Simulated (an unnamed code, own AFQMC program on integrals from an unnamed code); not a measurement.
# N₂H₃ (doublet): AFQMC on the coupled-cluster ladder at scale of all distances = 1.509, cc-pVDZ, part 2 of 2

unnamed code, Gaussian basis, and an in-house AFQMC program on its integrals; all values are calculated; cc-pVDZ, frozen cores. Earlier steps stand in the parts before.

### Step 8. CCSD(T) on UHF

in.yaml reads:

```yaml
crystal:
  periodic: [false, false, false]
  atoms:
    - {symbol: N, position_ang: [-0.090958, -0.080104, 0.938630]}
    - {symbol: N, position_ang: [0.051482, 0.185400, -1.057693]}
    - {symbol: H, position_ang: [0.321912, -1.399917, 1.585125]}
    - {symbol: H, position_ang: [0.251330, 1.158136, 1.751456]}
    - {symbol: H, position_ang: [-0.024666, -1.221460, -1.682036]}
basis:
  gaussian: {orbitals: cc-pVDZ}
magnetization: {spin_polarized: true, initial_magnetization: 1}
correlation: {method: ccsd_t, electrons: outside_noble_gas, hamiltonian_folder: ham}
```

The run is started by

```sh
> dft run in.yaml --threads 1 --pin off --events-out ev --progress --plain --max-ram 1382MiB
```

Output:

```text
Functional definition: HF
  name "HF"
  cite "Fock, Z. Phys. 61, 126 (1930) doi:10.1007/BF01340294"
  parent pbe
  exchange = exact_x
  correlation = 0
418 factors; integrals over basis functions are off by at most 1.3e-3 eV
mean field evaluation 1: about -2995.8360 eV, gradient 1.1e1 eV
mean field evaluation 2: about -2995.8897 eV, gradient 1.2e1 eV
mean field evaluation 4: about -2997.4300 eV, gradient 3.1e0 eV
mean field evaluation 8: about -2997.9134 eV, gradient 1.3e0 eV
mean field evaluation 16: about -3000.4602 eV, gradient 5.4e0 eV
mean field evaluation 32: about -3000.6778 eV, gradient 5.6e0 eV
mean field evaluation 64: about -2997.7904 eV, gradient 1.3e0 eV
mean field evaluation 96: about -2997.7259 eV, gradient 8.7e-1 eV
mean field evaluation 128: about -2999.3509 eV, gradient 1.4e-1 eV
mean field evaluation 160: about -2999.1281 eV, gradient 5.3e-1 eV
mean field evaluation 192: about -2999.2964 eV, gradient 2.0e0 eV
mean field evaluation 224: about -2999.2438 eV, gradient 3.6e-1 eV
mean field evaluation 256: about -2999.3609 eV, gradient 1.1e-1 eV
mean field evaluation 288: about -3000.0508 eV, gradient 6.8e-1 eV
mean field evaluation 320: about -2999.7880 eV, gradient 1.0e0 eV
mean field evaluation 352: about -2999.9938 eV, gradient 9.3e-5 eV
mean field evaluation 384: about -2999.2925 eV, gradient 3.1e-1 eV
mean field -3001.41098419 eV, -110.2998192397 hartree, gradient 7.1e-6 eV, S^2 3.026126; 8 other end points of the search recorded, 0 dependent functions left out
determinant -3001.41098419 eV, -110.2998192397 hartree, with singles and doubles -3009.75771214 eV, -110.6065558339 hartree
determinant -3000.16725151 eV, -110.2541129067 hartree, with singles and doubles -3009.17232171 eV, -110.5850431326 hartree
determinant -2999.99383753 eV, -110.2477400604 hartree, with singles and doubles -3009.19808732 eV, -110.5859900014 hartree
determinant -2999.54912707 eV, -110.2313972525 hartree, with singles and doubles -3007.46217989 eV, -110.5221965799 hartree
determinant -2999.36102479 eV, -110.2244846212 hartree, with singles and doubles -3009.14645141 eV, -110.5840924167 hartree
determinant -2997.72183038 eV, -110.1642453376 hartree, with singles and doubles -3009.55499066 eV, -110.5991059572 hartree
determinant -3001.41098419 eV, -110.2998192397 hartree, with singles and doubles -3009.87982871 eV, -110.6110435353 hartree
determinant -2997.72183038 eV, -110.1642453376 hartree, with singles and doubles -3009.67358969 eV, -110.6034643912 hartree
determinant -2998.62134058 eV, -110.1973017277 hartree, with singles and doubles -3009.56925839 eV, -110.5996302866 hartree
2 core orbitals not correlated: weight in the atoms' cores, before any rotation towards them, 1.000 or more for the frozen orbitals, at most 0.000 for the correlated occupied ones
reference -3001.41098419 eV, -110.2998192397 hartree; 7, 6 occupied and 34, 35 virtual orbitals, 418 factors
second order -5.94366883 eV of doubles, -0.00000000 eV of singles
cycle   1  -8.46884904 eV  change   -4.5e-6 eV  update   4.4e-6
cycle   2  -8.46885401 eV  change   -5.0e-6 eV  update   3.6e-6
cycle   3  -8.46886020 eV  change   -6.2e-6 eV  update   2.2e-6
perturbative correction -0.35476900 eV, -0.0130375203 hartree
WARN: the results are in doubt because among natural orbitals full CI differs from the method by -0.128 eV
Total energy: -3010.23461339 eV, -110.6240816319 hartree
In doubt: among natural orbitals full CI differs from the method by -0.128 eV
```

Run time: 7.5 s. Hardware: 1 thread of Arm Neoverse V1, shared host.

From the report: ⟨S²⟩ of the determinant 3.026 (pure doublet: 0.75); correlation -8.8236 eV; T1 0.098; largest double amplitude 0.11. The determinant is far from a pure spin state, so its energy mixes those of several spin states (harmless only where they are near-degenerate, as at dissociation). Mind the lines of doubt at the end of the log.

This run also writes the integrals to the folder ham.

### Step 9. Phaseless AFQMC, CISD trial on UHF

It reads the integrals that the CCSD(T) run on this determinant wrote.

The run is started by

```sh
> afqmc ham --method phaseless --trial cisd --walkers 60 --populations 1 --least-time 40 --time-step 0.005 --steps-per-block 50 --equilibration-blocks 40 --max-blocks 300 --target-error 0.00086 --factor-cut 1e-05 --start spin_pure --seed 9134 --release-times 0.24,0.51,0.99,1.62,2.4 --release-step 0.03 --release-every 4 --taylor-order 6
```

Output:

```text
orbitals 41  electrons 7 6  factors 292 of 418
reference energy -110.29981924 Eh
CCSD correlation -0.31122497 Eh in 24 cycles, weight of the determinant in the CISD state 0.6246
energy of the start -110.473572 Eh
 block  time / (1/Eh)  mean weight  energy / Eh
     1     0.250  0.9981  -110.539199
     2     0.500  0.9984  -110.577969
     3     0.750  1.0001  -110.606790
     4     1.000  1.0026  -110.606349
     5     1.250  1.0000  -110.613951
     6     1.500  1.0018  -110.629437
     7     1.750  1.0006  -110.621319
     8     2.000  1.0020  -110.624341
     9     2.250  1.0001  -110.611956
    10     2.500  1.0005  -110.607585
    17     4.250  1.0012  -110.631668
    25     6.250  0.9969  -110.653908
    33     8.250  0.9990  -110.608065
    41    10.250  0.9986  -110.645291
    49    12.250  0.9996  -110.627879
    57    14.250  1.0019  -110.639309
    65    16.250  0.9978  -110.615381
    73    18.250  1.0010  -110.651982
    81    20.250  1.0023  -110.636381
    89    22.250  0.9998  -110.624509
    97    24.250  1.0010  -110.615876
   105    26.250  0.9973  -110.628936
   113    28.250  0.9997  -110.629245
   121    30.250  0.9973  -110.617436
   129    32.250  1.0011  -110.632768
   137    34.250  0.9987  -110.651429
   145    36.250  1.0006  -110.653659
   153    38.250  0.9977  -110.617400
   161    40.250  0.9988  -110.615991
   169    42.250  1.0023  -110.623766
   177    44.250  0.9985  -110.630097
   185    46.250  0.9977  -110.648254
   193    48.250  0.9988  -110.623294
   201    50.250  0.9995  -110.653526
   209    52.250  1.0009  -110.649538
   217    54.250  0.9974  -110.615900
   225    56.250  0.9980  -110.610048
   233    58.250  1.0001  -110.650821
   241    60.250  0.9997  -110.616883
   249    62.250  0.9999  -110.679463
   257    64.250  0.9977  -110.669933
   265    66.250  1.0003  -110.626760
   273    68.250  1.0045  -110.648792
   281    70.250  1.0005  -110.644627
   289    72.250  0.9980  -110.638532
   297    74.250  1.0017  -110.645718
   305    76.250  0.9981  -110.621492
   313    78.250  1.0011  -110.639215
   321    80.250  1.0022  -110.624265
   329    82.250  1.0018  -110.634295
   337    84.250  1.0033  -110.639144
blocks merged  error / Eh  count
     1  0.000871  300
     2  0.001023  150
     4  0.001225  75
     8  0.001435  37
    16  0.001781  18
    32  0.001600  9
released: time / (1/Eh)  energy / Eh  error  mean overlap
  0.24  -110.635972  0.001956  0.9903
  0.51  -110.637979  0.001857  0.9913
  0.99  -110.636550  0.002426  0.9964
  1.62  -110.645109  0.002870  0.9580
  2.40  -110.636902  0.005266  1.0139
energy -110.635081 +/- 0.001781 Eh
```

Hardware: 1 thread of Arm Neoverse V1, shared host.

Energy -3010.5339 ± 0.0485 eV. Caveats: constraint bias not in the error; error above the target; large difference.

### Step 10. Phaseless AFQMC, single-determinant trial on UHF

It reads the integrals that the CCSD(T) run on this determinant wrote.

The run is started by

```sh
> afqmc ham --method phaseless --trial hf --walkers 120 --populations 1 --least-time 40 --time-step 0.005 --steps-per-block 20 --equilibration-blocks 160 --max-blocks 600 --target-error 0.00258 --factor-cut 1e-05 --start spin_pure --seed 7389 --taylor-order 6
```

Output:

```text
orbitals 41  electrons 7 6  factors 292 of 418
reference energy -110.29981924 Eh
CCSD correlation -0.31122497 Eh in 24 cycles, weight of the determinant in the CISD state 0.6246
energy of the start -110.350349 Eh
 block  time / (1/Eh)  mean weight  energy / Eh
     1     0.100  1.0031  -110.416850
     2     0.200  0.9997  -110.465757
     3     0.300  1.0001  -110.497294
     4     0.400  1.0020  -110.526149
     5     0.500  1.0013  -110.535627
     6     0.600  1.0004  -110.548994
     7     0.700  1.0025  -110.573189
     8     0.800  0.9979  -110.571903
     9     0.900  0.9996  -110.569756
    10     1.000  1.0013  -110.589294
    20     2.000  1.0006  -110.627167
    39     3.900  0.9987  -110.593114
    58     5.800  1.0000  -110.627254
    77     7.700  1.0004  -110.612599
    96     9.600  1.0009  -110.668684
   115    11.500  1.0001  -110.634404
   134    13.400  1.0001  -110.614305
   153    15.300  1.0017  -110.668946
   172    17.200  1.0023  -110.638711
   191    19.100  0.9992  -110.642921
   210    21.000  1.0003  -110.651975
   229    22.900  0.9991  -110.619596
   248    24.800  1.0000  -110.616059
   267    26.700  0.9998  -110.630890
   286    28.600  1.0003  -110.619151
   305    30.500  1.0023  -110.628606
   324    32.400  0.9979  -110.616547
   343    34.300  1.0001  -110.630938
   362    36.200  0.9977  -110.653859
   381    38.100  0.9983  -110.607774
   400    40.000  0.9976  -110.627540
   419    41.900  1.0010  -110.627763
   438    43.800  1.0000  -110.677030
   457    45.700  1.0006  -110.644004
   476    47.600  0.9994  -110.617753
   495    49.500  1.0019  -110.679794
   514    51.400  0.9985  -110.645282
   533    53.300  1.0004  -110.619222
   552    55.200  0.9993  -110.634339
   571    57.100  1.0020  -110.659142
   590    59.000  1.0035  -110.674408
   609    60.900  1.0029  -110.630397
   628    62.800  1.0001  -110.615057
   647    64.700  1.0004  -110.629156
   666    66.600  0.9995  -110.632287
   685    68.500  1.0009  -110.660027
   704    70.400  0.9988  -110.657291
   723    72.300  0.9976  -110.633755
   742    74.200  0.9984  -110.628190
blocks merged  error / Eh  count
     1  0.001150  600
     2  0.001530  300
     4  0.002005  150
     8  0.002407  75
    16  0.002782  37
    32  0.003040  18
    64  0.002191  9
energy -110.641477 +/- 0.003040 Eh
```

Energy -3010.7080 ± 0.0827 eV. Caveats: constraint bias not in the error; large difference.

### Step 11. All levels side by side

On the UHF determinant, counted from CCSD(T) (a yardstick, not exact):

```tsv
level	energy (eV)	from CCSD(T) (kJ/mol)	statistical error (kJ/mol)
HF	-3001.4110	+851.4	
MP2	-3007.3547	+277.9	
CCSD	-3009.8798	+34.2	
CCSD(T)	-3010.2346	0.0	
Phaseless AFQMC, CISD trial, step 0.005, 60 walkers	-3010.5339	-28.9	4.7
Phaseless AFQMC, single-determinant trial, step 0.005, 120 walkers	-3010.7080	-45.7	8.0
```

The functionals' totals stand on their own zeros and serve differences with other points: PBE -3014.749 eV; r2SCAN -3016.378 eV; PBE0 -3014.088 eV; B3LYP -3017.982 eV; wB97M-V -3016.075 eV; B2PLYP -3014.396 eV.

### Step 12. What came out

This closing draws on all 2 parts.

| quantity | value |
| --- | --- |
| Phaseless AFQMC, CISD trial on UHF from CCSD(T) | -28.9 ± 4.7 kJ/mol |
| Phaseless AFQMC, single-determinant trial on UHF from CCSD(T) | -45.7 ± 8.0 kJ/mol |

What this shows: On UHF the phaseless walk with the CISD trial lies -28.9 kJ/mol from CCSD(T), 6 times its error bar. Error bars are statistical and leave out the constraint, the time step and what remains of the start.
